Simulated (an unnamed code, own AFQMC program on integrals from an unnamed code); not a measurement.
# CH₂N (doublet): AFQMC on the coupled-cluster ladder at distance H1–H2 along a hydrogen transfer = 0.822 Å, cc-pVTZ, part 2 of 2

unnamed code, Gaussian basis, and an in-house AFQMC program on its integrals; all values are calculated; cc-pVTZ, frozen cores. The steps go on from the part before.

## (8) B2PLYP (unrestricted)

The input, in.yaml:

```yaml
crystal:
  periodic: [false, false, false]
  atoms:
    - {symbol: H, position_ang: [0.000000, 0.000000, -1.547021]}
    - {symbol: H, position_ang: [0.000000, 0.000000, -0.725021]}
    - {symbol: N, position_ang: [0.000000, 0.000000, 1.716063]}
    - {symbol: C, position_ang: [0.000000, 0.000000, 0.555979]}
basis:
  gaussian: {orbitals: cc-pVTZ}
magnetization: {spin_polarized: true, initial_magnetization: 1}
hamiltonian: {xc: {name: B2PLYP}}
correlation: {electrons: outside_noble_gas}
```

Launch:

```console
$ dft run in.yaml --threads 1 --pin off --events-out ev --progress --plain --max-ram 5632MiB --backend cpu
```

The log of the run:

```text
Functional definition: B2PLYP
  name "B2PLYP"
  cite "Grimme, J. Chem. Phys. 124, 034108 (2006) doi:10.1063/1.2148954"
  cite "Becke, Phys. Rev. A 38, 3098 (1988) doi:10.1103/PhysRevA.38.3098"
  cite "Lee, Yang & Parr, Phys. Rev. B 37, 785 (1988) doi:10.1103/PhysRevB.37.785"
  parameter a = 0.53
  parameter c = 0.27
  exchange = (1 - a)*b88_x + a*exact_x
  correlation = (1 - c)*lyp_c + c*(mp2_os + mp2_ss)
503 factors; integrals over basis functions are off by at most 1.3e-3 eV
mean field evaluation 1: about -2547.8221 eV, gradient 2.5e1 eV
mean field evaluation 2: about -2547.8225 eV, gradient 2.5e1 eV
mean field evaluation 4: about -2550.2927 eV, gradient 5.9e0 eV
mean field evaluation 8: about -2550.5101 eV, gradient 3.3e-1 eV
mean field evaluation 16: about -2550.5180 eV, gradient 2.7e-4 eV
mean field -2550.51800220 eV, -93.7298077778 hartree, gradient 3.0e-6 eV, S^2 0.782345; 0 other end points of the search recorded, 0 dependent functions left out
2 core orbitals not correlated: weight in the atoms' cores, before any rotation towards them, 1.000 or more for the frozen orbitals, at most 0.000 for the correlated occupied ones
reference -2550.51812129 eV, -93.7298121540 hartree; 6, 5 occupied and 80, 81 virtual orbitals, 503 factors
second order -12.27202605 eV of doubles, -0.00000000 eV of singles
Total energy: -2553.83156832 eV, -93.8515790865 hartree
```

It took 1.2 s on 1 thread of AMD EPYC 7R13 (Zen 3), shared host; peak memory 1.6 GiB.

From the report: ⟨S²⟩ of the determinant 0.782 (pure doublet: 0.75).

## (9) CCSDT(Q) on UHF

Edit in.yaml of step 8 so:

```diff
@@ -10,3 +10,2 @@
 magnetization: {spin_polarized: true, initial_magnetization: 1}
-hamiltonian: {xc: {name: B2PLYP}}
-correlation: {electrons: outside_noble_gas}
+correlation: {method: ccsdt_q, electrons: outside_noble_gas}
```

Launch:

```console
$ dft run in.yaml --threads 1 --pin off --events-out ev --progress --plain --max-ram 16896MiB --backend cuda --devices 0, --max-vram 18GiB
```

The log of the run:

```text
Functional definition: HF
  name "HF"
  cite "Fock, Z. Phys. 61, 126 (1930) doi:10.1007/BF01340294"
  parent pbe
  exchange = exact_x
  correlation = 0
1027 factors; integrals over basis functions are off by at most 2.0e-7 eV
mean field evaluation 1: about -2537.7229 eV, gradient 2.0e1 eV
mean field evaluation 2: about -2537.7253 eV, gradient 2.0e1 eV
mean field evaluation 4: about -2539.8885 eV, gradient 3.4e0 eV
mean field evaluation 8: about -2540.1624 eV, gradient 7.0e-1 eV
mean field evaluation 16: about -2540.2622 eV, gradient 2.3e-6 eV
mean field evaluation 32: about -2537.2521 eV, gradient 3.6e-1 eV
mean field -2540.26220677 eV, -93.3529142474 hartree, gradient 2.5e-6 eV, S^2 1.014288; 1 other end points of the search recorded, 0 dependent functions left out
determinant -2540.26220677 eV, -93.3529142474 hartree, with singles and doubles -2550.17267594 eV, -93.7171172716 hartree
determinant -2537.25507345 eV, -93.2424041361 hartree, with singles and doubles -2546.59249814 eV, -93.5855481644 hartree
2 core orbitals not correlated: weight in the atoms' cores, before any rotation towards them, 1.000 or more for the frozen orbitals, at most 0.000 for the correlated occupied ones
reference -2540.26220677 eV, -93.3529142474 hartree; 6, 5 occupied and 80, 81 virtual orbitals, 1027 factors
second order -9.10484087 eV of doubles, -0.00000000 eV of singles
cycle   1  -9.08823472 eV  change    1.7e-2 eV  update   1.2e-1
cycle   2  -9.82229163 eV  change   -7.3e-1 eV  update   6.5e-2
cycle   3  -10.45977767 eV  change   -6.4e-1 eV  update   4.6e-2
cycle   4  -10.39203515 eV  change    6.8e-2 eV  update   2.2e-2
cycle   5  -10.35059475 eV  change    4.1e-2 eV  update   1.5e-2
cycle   6  -10.39299435 eV  change   -4.2e-2 eV  update   4.5e-3
cycle   7  -10.39951278 eV  change   -6.5e-3 eV  update   2.9e-3
cycle   8  -10.39507337 eV  change    4.4e-3 eV  update   1.7e-3
cycle   9  -10.39415439 eV  change    9.2e-4 eV  update   1.2e-3
cycle  10  -10.39651968 eV  change   -2.4e-3 eV  update   4.4e-4
cycle  11  -10.39599505 eV  change    5.2e-4 eV  update   2.0e-4
cycle  12  -10.39663107 eV  change   -6.4e-4 eV  update   9.8e-5
cycle  13  -10.39664229 eV  change   -1.1e-5 eV  update   4.4e-5
cycle  14  -10.39663432 eV  change    8.0e-6 eV  update   2.2e-5
cycle  15  -10.39663658 eV  change   -2.3e-6 eV  update   1.3e-5
cycle  16  -10.39667383 eV  change   -3.7e-5 eV  update   8.9e-6
cycle  17  -10.39667931 eV  change   -5.5e-6 eV  update   4.7e-6
cycle  18  -10.39667910 eV  change    2.1e-7 eV  update   2.9e-6
cycle  19  -10.39667429 eV  change    4.8e-6 eV  update   1.5e-6
cycle  20  -10.39667055 eV  change    3.7e-6 eV  update   7.3e-7
cycle  21  -10.39667019 eV  change    3.6e-7 eV  update   4.0e-7
perturbative correction -0.05058104 eV, -0.0018588188 hartree
Total energy: -2550.70945800 eV, -93.7368436486 hartree
```

Run time: 14 s. Hardware: 1 × NVIDIA H100 80GB HBM3 with 1 thread of AMD EPYC 7R13 (Zen 3), shared host; peak host memory 1.6 GiB.

From the report: ⟨S²⟩ of the determinant 1.014 (pure doublet: 0.75); correlation -10.4473 eV; T1 0.058; largest double amplitude 0.10.

## (10) Phaseless AFQMC, CISD trial on UHF

It reads the integrals that the CCSD(T) run on this determinant wrote.

Launch:

```console
$ afqmc ham --method phaseless --trial cisd --walkers 1600 --populations 20 --least-time 60 --time-step 0.005 --steps-per-block 50 --equilibration-blocks 28 --max-blocks 4000 --target-error 0.0002 --factor-cut 1e-05 --start spin_pure --seed 4988 --release-times 0.24,0.51,0.99,1.62,2.4 --release-step 0.03 --release-every 3 --taylor-order 6
```

The log of the run:

```text
orbitals 86  electrons 6 5  factors 503 of 503
reference energy -93.35291363 Eh
CCSD correlation -0.36209128 Eh in 15 cycles, weight of the determinant in the CISD state 0.8174
energy of the start -93.691524 Eh
 block  time / (1/Eh)  mean weight  energy / Eh
     1     0.250  1.0003  -93.704960
     2     0.500  1.0001  -93.716860
     3     0.750  1.0006  -93.720724
     4     1.000  0.9994  -93.724446
     5     1.250  0.9999  -93.730257
     6     1.500  0.9994  -93.730443
     7     1.750  0.9997  -93.732531
     8     2.000  0.9999  -93.734433
     9     2.250  0.9996  -93.732041
    10     2.500  1.0003  -93.737036
    15     3.750  0.9996  -93.735252
    22     5.500  1.0000  -93.736871
    29     7.250  1.0001  -93.734792
    36     9.000  1.0003  -93.735350
    43    10.750  1.0005  -93.738801
    50    12.500  1.0006  -93.735810
    57    14.250  1.0004  -93.733452
    64    16.000  1.0005  -93.736007
    71    17.750  1.0000  -93.734098
    78    19.500  0.9996  -93.735698
    85    21.250  1.0000  -93.734981
    92    23.000  1.0004  -93.738970
    99    24.750  1.0000  -93.739327
   106    26.500  1.0005  -93.736982
   113    28.250  0.9999  -93.735983
   120    30.000  1.0004  -93.737685
   127    31.750  1.0004  -93.738021
   134    33.500  0.9995  -93.733951
   141    35.250  1.0007  -93.737375
   148    37.000  1.0000  -93.739730
   155    38.750  0.9995  -93.738290
   162    40.500  1.0000  -93.735658
   169    42.250  0.9997  -93.735288
   176    44.000  1.0003  -93.735828
   183    45.750  0.9995  -93.734179
   190    47.500  1.0001  -93.736754
   197    49.250  0.9990  -93.735145
   204    51.000  0.9996  -93.736305
   211    52.750  1.0002  -93.736122
   218    54.500  1.0003  -93.735710
   225    56.250  1.0005  -93.735691
   232    58.000  0.9996  -93.734537
   239    59.750  1.0002  -93.737980
   246    61.500  1.0003  -93.732861
   253    63.250  0.9993  -93.733972
   260    65.000  0.9999  -93.733842
   267    66.750  0.9998  -93.738283
   274    68.500  1.0000  -93.735906
   281    70.250  0.9998  -93.734655
   288    72.000  0.9996  -93.735395
   295    73.750  0.9996  -93.738666
   302    75.500  0.9999  -93.734948
   309    77.250  0.9995  -93.740597
   316    79.000  0.9995  -93.736896
error from the spread of 20 populations
released: time / (1/Eh)  energy / Eh  error  mean overlap
  0.24  -93.736185  0.000171  0.9992
  0.51  -93.736759  0.000182  0.9957
  0.99  -93.737296  0.000157  0.9832
  1.62  -93.736347  0.000210  0.9822
  2.40  -93.736962  0.000381  0.9674
energy -93.736140 +/- 0.000194 Eh
```

Hardware: 1 × NVIDIA H100 80GB HBM3 with 2 threads of AMD EPYC 7R13 (Zen 3), shared host.

Energy -2550.6903 ± 0.0053 eV. Caveats: constraint bias not in the error.

## (11) AFQMC on the ladder

On the UHF determinant, counted from CCSDT(Q) (a yardstick, not exact):

```
                                                level  energy (eV)  from CCSDT(Q) (kJ/mol)  statistical error (kJ/mol)
                                                   HF   -2540.2622                 +1008.0                                     
                                                  MP2   -2549.3670                  +129.5                                     
                                                 CCSD   -2550.1152                   +57.3                                     
                                              CCSD(T)   -2550.6336                    +7.3                                     
                                             CCSDT(Q)   -2550.7095                     0.0                                     
Phaseless AFQMC, CISD trial, step 0.005, 1600 walkers   -2550.6903                    +1.8                         0.5
```

The functionals' totals stand on their own zeros and serve differences with other points: PBE -2552.810 eV; r2SCAN -2554.419 eV; PBE0 -2552.635 eV; B3LYP -2555.997 eV; wB97M-V -2554.671 eV; B2PLYP -2553.832 eV.

## (12) Results

The summary covers parts 1 to 2.

| quantity | value |
| --- | --- |
| CCSD(T) on UHF from CCSDT(Q) | +7.3 kJ/mol |
| Phaseless AFQMC, CISD trial on UHF from CCSDT(Q) | +1.8 ± 0.5 kJ/mol |

On UHF the phaseless walk with the CISD trial lies +1.8 kJ/mol from CCSDT(Q), 4 times its error bar. Error bars are statistical and leave out the constraint, the time step and what remains of the start.
